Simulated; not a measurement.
# CHB (triplet): correlated methods under varied settings at distance B1–C2 = 1.621 Å

Aim: run CHB (triplet) at one geometry under a spread of methods and options, and see what each costs and gives.

Computed with an electronic-structure code, Gaussian basis. Level: the settings change from run to run.

12 further runs of the same task are left out: 1 for a known fault of the program, 8 that didn't finish, 3 set aside as unsound or not needed.

## Step 1: What is computed

The geometry derives from a PBE0/def2-TZVP stationary point (not a proven minimum). One bond is set to the value named and the two fragments are kept rigid.

3 atoms, charge 0, spin multiplicity 3.

Atoms are counted from 1 here; the program's logs count them from 0.

Bond lengths: B1–C2 1.621 Å, C2–H3 1.071 Å. Angles: B1–C2–H3 180.0°.

## Step 2: MP2 on ROHF/def2-SVPD

Contents of in.yaml:

```yaml
crystal:
  periodic: [false, false, false]
  atoms:
    - {symbol: B, position_ang: [0.000000, 0.000000, 1.437601]}
    - {symbol: C, position_ang: [0.000000, 0.000000, -0.183399]}
    - {symbol: H, position_ang: [0.000000, 0.000000, -1.254201]}
basis:
  gaussian: {orbitals: def2-SVPD}
magnetization: {spin_polarized: false, initial_magnetization: 2}
hamiltonian: {pseudopotentials: {relativity: scalar}}
correlation: {method: mp2, electrons: outside_noble_gas}
```

Command:

```
dft run in.yaml --threads 1 --pin off --events-out ev --progress --plain --max-ram 2393MiB
```

The program printed:

```text
Functional definition: HF
  name "HF"
  cite "Fock, Z. Phys. 61, 126 (1930) doi:10.1007/BF01340294"
  parent pbe
  exchange = exact_x
  correlation = 0
482 factors; integrals over basis functions are off by at most 1.2e-3 eV
mean field evaluation 1: about -1710.6625 eV, gradient 1.0e1 eV
mean field evaluation 2: about -1710.6623 eV, gradient 1.0e1 eV
mean field evaluation 4: about -1711.4811 eV, gradient 1.6e0 eV
mean field evaluation 8: about -1711.5056 eV, gradient 8.4e-5 eV
mean field evaluation 16: about -1710.6106 eV, gradient 2.9e-2 eV
mean field evaluation 32: about -1704.9072 eV, gradient 8.4e-1 eV
mean field evaluation 64: about -1704.2004 eV, gradient 2.4e0 eV
mean field evaluation 96: about -1710.6117 eV, gradient 8.5e-2 eV
mean field -1711.50561560 eV, -62.8966712731 hartree, gradient 1.2e-6 eV, S^2 2.000000; 13 other end points of the search recorded, 0 dependent functions left out
mean field evaluation 128: about -1711.8092 eV, gradient 1.3e-4 eV
mean field evaluation 160: about -1710.7365 eV, gradient 3.6e-4 eV
2 core orbitals not correlated: weight in the atoms' cores, before any rotation towards them, 1.000 or more for the frozen orbitals, at most 0.000 for the correlated occupied ones
reference -1711.50561560 eV, -62.8966712731 hartree; 5, 3 occupied and 41, 43 virtual orbitals, 482 factors
second order -4.01782487 eV of doubles, -0.11137848 eV of singles
Total energy: -1715.63481895 eV, -63.0484166973 hartree
Relativity: scalar
```

It took 0.93 s on 1 thread of Arm Neoverse V2, shared host.

## Step 3: CCSD on ROHF/cc-pVDZ

Contents of in.yaml:

```yaml
crystal:
  periodic: [false, false, false]
  atoms:
    - {symbol: B, position_ang: [0.000000, 0.000000, 1.437601]}
    - {symbol: C, position_ang: [0.000000, 0.000000, -0.183399]}
    - {symbol: H, position_ang: [0.000000, 0.000000, -1.254201]}
basis:
  gaussian: {orbitals: cc-pVDZ}
magnetization: {spin_polarized: false, initial_magnetization: 2}
correlation: {method: ccsd, electrons: valence, diis_vectors: 2}
output: {forces: true}
```

The command is unchanged.

The program printed, cut to the lines that bear on the results:

```text
Functional definition: HF
  name "HF"
  cite "Fock, Z. Phys. 61, 126 (1930) doi:10.1007/BF01340294"
  parent pbe
[...]
310 factors; integrals over basis functions are off by at most 1.1e-3 eV
[...]
mean field -1712.54798258 eV, -62.9349775531 hartree, gradient 5.3e-7 eV, S^2 2.000000; 10 other end points of the search recorded, 0 dependent functions left out
[...]
determinant -1712.54798258 eV, -62.9349775531 hartree, with singles and doubles -1717.54569614 eV, -63.1186401388 hartree
determinant -1711.50496841 eV, -62.8966474894 hartree, with singles and doubles -1717.02904979 eV, -63.0996537357 hartree
determinant -1705.66591337 eV, -62.6820661744 hartree, with singles and doubles -1711.74907427 eV, -62.9056182142 hartree
determinant -1703.92554051 eV, -62.6181086515 hartree, with singles and doubles -1710.67833425 eV, -62.8662692442 hartree
[...]
determinant -1711.50496841 eV, -62.8966474894 hartree, with singles and doubles -1717.03353731 eV, -63.0998186489 hartree
2 core orbitals not correlated: weight in the atoms' cores, before any rotation towards them, 1.000 or more for the frozen orbitals, at most 0.000 for the correlated occupied ones
reference -1712.54798258 eV, -62.9349775531 hartree; 5, 3 occupied and 26, 28 virtual orbitals, 310 factors
second order -3.87739704 eV of doubles, -0.10788423 eV of singles
cycle   1  -4.99767990 eV  change   -3.9e-6 eV  update   2.0e-6
cycle   2  -4.99768248 eV  change   -2.6e-6 eV  update   1.2e-6
[...]
Total energy: -1717.54566506 eV, -63.1186389965 hartree
Atom 0 at     0.000000     0.000000     1.437601 Å, force    -0.000000     0.000000    -1.728194 eV/Å
Atom 1 at     0.000000     0.000000    -0.183399 Å, force     0.000000     0.000000     2.778366 eV/Å
Atom 2 at     0.000000     0.000000    -1.254201 Å, force    -0.000000     0.000000    -1.050172 eV/Å
Dipole moment:     0.000000    -0.000000    -0.538835 e Å
```

Run time: 1.3 s. Hardware: 1 thread of Arm Neoverse V2, shared host.

From the report: correlation -4.9977 eV; T1 0.025; largest double amplitude 0.09.

## Step 4: CASCI(4,3)/def2-SVP

Changes to in.yaml since step 3:

```diff
@@ -7,5 +7,4 @@
 basis:
-  gaussian: {orbitals: cc-pVDZ}
+  gaussian: {orbitals: def2-SVP}
 magnetization: {spin_polarized: false, initial_magnetization: 2}
-correlation: {method: ccsd, electrons: valence, diis_vectors: 2}
-output: {forces: true}
+correlation: {active_space: {window: {electrons: 4, orbitals: 3}, fixed_orbitals: true}}
```

Same command.

The program printed:

```text
Functional definition: HF
  name "HF"
  cite "Fock, Z. Phys. 61, 126 (1930) doi:10.1007/BF01340294"
  parent pbe
  exchange = exact_x
  correlation = 0
345 factors; integrals over basis functions are off by at most 1.1e-3 eV
mean field evaluation 1: about -1710.0936 eV, gradient 1.0e1 eV
mean field evaluation 2: about -1710.0942 eV, gradient 1.0e1 eV
mean field evaluation 4: about -1710.8959 eV, gradient 1.6e0 eV
mean field evaluation 8: about -1710.9208 eV, gradient 6.1e-5 eV
mean field evaluation 16: about -1710.0116 eV, gradient 2.7e-2 eV
mean field evaluation 32: about -1704.2733 eV, gradient 7.4e-1 eV
mean field evaluation 64: about -1704.2786 eV, gradient 1.2e-2 eV
mean field -1710.92082840 eV, -62.8751807400 hartree, gradient 9.1e-7 eV, S^2 2.000000; 10 other end points of the search recorded, 0 dependent functions left out
reference -1710.92082840 eV, -62.8751807400 hartree; 7, 5 occupied and 26, 28 virtual orbitals, 345 factors
state -1710.92082840 eV, -62.8751807400 hartree
Total energy: -1710.92082840 eV, -62.8751807400 hartree
```

It took 0.24 s on 1 thread of Arm Neoverse V2, shared host.

From the report: 2 determinants; active occupations 2.00, 1.00, 1.00. With so small a space the active step adds no correlation: the energy is the mean field's.

## Step 5: NEVPT2(8,7)/def2-SVP

Contents of in.yaml:

```yaml
crystal:
  periodic: [false, false, false]
  atoms:
    - {symbol: B, position_ang: [0.000000, 0.000000, 1.437601]}
    - {symbol: C, position_ang: [0.000000, 0.000000, -0.183399]}
    - {symbol: H, position_ang: [0.000000, 0.000000, -1.254201]}
basis:
  gaussian: {orbitals: def2-SVP, point_charges: [{charge: -1.00, position_ang: [2.773, -0.120, 0.964]}]}
magnetization: {spin_polarized: false, initial_magnetization: 2}
correlation: {method: sc_nevpt2, electrons: outside_noble_gas, active_space: {window: {electrons: 8, orbitals: 7}}}
accuracy: high
output: {forces: true}
```

Same command.

The program printed, cut to the lines that bear on the results:

```text
Functional definition: HF
  name "HF"
  cite "Fock, Z. Phys. 61, 126 (1930) doi:10.1007/BF01340294"
  parent pbe
[...]
657 factors; integrals over basis functions are off by at most 3.5e-9 eV
[...]
mean field -1711.38474967 eV, -62.8922295321 hartree, gradient 1.7e-8 eV, S^2 2.000000; 6 other end points of the search recorded, 0 dependent functions left out
reference -1711.38474967 eV, -62.8922295321 hartree; 7, 5 occupied and 26, 28 virtual orbitals, 657 factors
state -1712.54379639 eV, -62.9348237133 hartree
state -1712.54379639 eV, -62.9348237133 hartree; corrected -1715.33181530 eV, -63.0372815186 hartree
state -1712.37268731 eV, -62.9285355706 hartree
state -1712.37268731 eV, -62.9285355706 hartree; corrected -1715.33956295 eV, -63.0375662396 hartree
state -1712.37268731 eV, -62.9285355706 hartree; corrected -1715.33956295 eV, -63.0375662396 hartree
the orbitals are reached from a further start. From the first start the search ends at -1712.54351995 eV, -62.9348135545 hartree
[...]
WARN: the results are in doubt because another end's mean lies 0.171 eV lower, and its corrected mean 0.008 eV higher
Total energy: -1715.33956295 eV, -63.0375662396 hartree
Atom 0 at     0.000000     0.000000     1.437601 Å, force     0.404094    -0.017487    -2.459111 eV/Å
Atom 1 at     0.000000     0.000000    -0.183399 Å, force    -0.045612     0.001974     3.076523 eV/Å
Atom 2 at     0.000000     0.000000    -1.254201 Å, force     0.183389    -0.007936    -0.558602 eV/Å
Dipole moment:     0.345940    -0.014970    -0.523870 e Å
In doubt: another end's mean lies 0.171 eV lower, and its corrected mean 0.008 eV higher
```

Wall time 2.8 s (1 thread of Arm Neoverse V2, shared host).

From the report: 1,225 determinants; active occupations 2.00, 2.00, 1.88, 1.00, 1.00, 0.06, 0.05. Mind the lines of doubt at the end of the log.

## Step 6: CASSCF(6,8)/def2-SVP

Contents of in.yaml:

```yaml
crystal:
  periodic: [false, false, false]
  atoms:
    - {symbol: B, position_ang: [0.000000, 0.000000, 1.437601]}
    - {symbol: C, position_ang: [0.000000, 0.000000, -0.183399]}
    - {symbol: H, position_ang: [0.000000, 0.000000, -1.254201]}
basis:
  gaussian: {orbitals: def2-SVP}
magnetization: {spin_polarized: false, initial_magnetization: 2}
correlation: {active_space: {window: {electrons: 6, orbitals: 8}}}
accuracy: high
```

Launched as before.

The program printed, cut to the lines that bear on the results:

```text
Functional definition: HF
  name "HF"
  cite "Fock, Z. Phys. 61, 126 (1930) doi:10.1007/BF01340294"
  parent pbe
[...]
657 factors; integrals over basis functions are off by at most 3.5e-9 eV
[...]
mean field -1710.92083455 eV, -62.8751809660 hartree, gradient 9.9e-9 eV, S^2 2.000000; 10 other end points of the search recorded, 0 dependent functions left out
reference -1710.92083455 eV, -62.8751809660 hartree; 7, 5 occupied and 26, 28 virtual orbitals, 657 factors
state -1712.79971469 eV, -62.9442285373 hartree
[...]
Total energy: -1712.79971469 eV, -62.9442285373 hartree
```

It took 8.5 s on 1 thread of Arm Neoverse V2, shared host.

From the report: 3,136 determinants; active occupations 1.97, 1.87, 1.00, 1.00, 0.06, 0.06, 0.03, 0.01.

## Step 7: All runs side by side

Where basis and cores are those of an earlier UCCSDT(Q)/cc-pVDZ run (-1717.7349 eV), and the state is the same kind, the miss against it is given. † marks a result that the program doubts.

| level | correlated | functions | energy (eV) | from UCCSDT(Q) (meV) | time |
| --- | --- | --- | --- | --- | --- |
| MP2 on ROHF/def2-SVPD (relativity set) | outside noble gas | 48 | -1715.6348 |  | 0.93 s |
| CCSD on ROHF/cc-pVDZ | valence | 33 | -1717.5457 | 189.2 | 1.3 s |
| CASCI(4,3)/def2-SVP |  | 33 | -1710.9208 |  | 0.24 s |
| NEVPT2(8,7)/def2-SVP (beside a point charge) † | outside noble gas | 33 | -1715.3396 |  | 2.8 s |
| CASSCF(6,8)/def2-SVP |  | 33 | -1712.7997 |  | 8.5 s |

## Step 8: What came out

| quantity | value |
| --- | --- |
| runs | 5 |
| quickest | CASCI(4,3)/def2-SVP, 0.24 s |
| slowest | CASSCF(6,8)/def2-SVP, 8.5 s |

**Reading.** Total energies in different bases, with other cores or another treatment of relativity can't be set against each other. CASSCF(6,8)/def2-SVP took 36 times as long as CASCI(4,3)/def2-SVP; the jobs differ in more than the method.
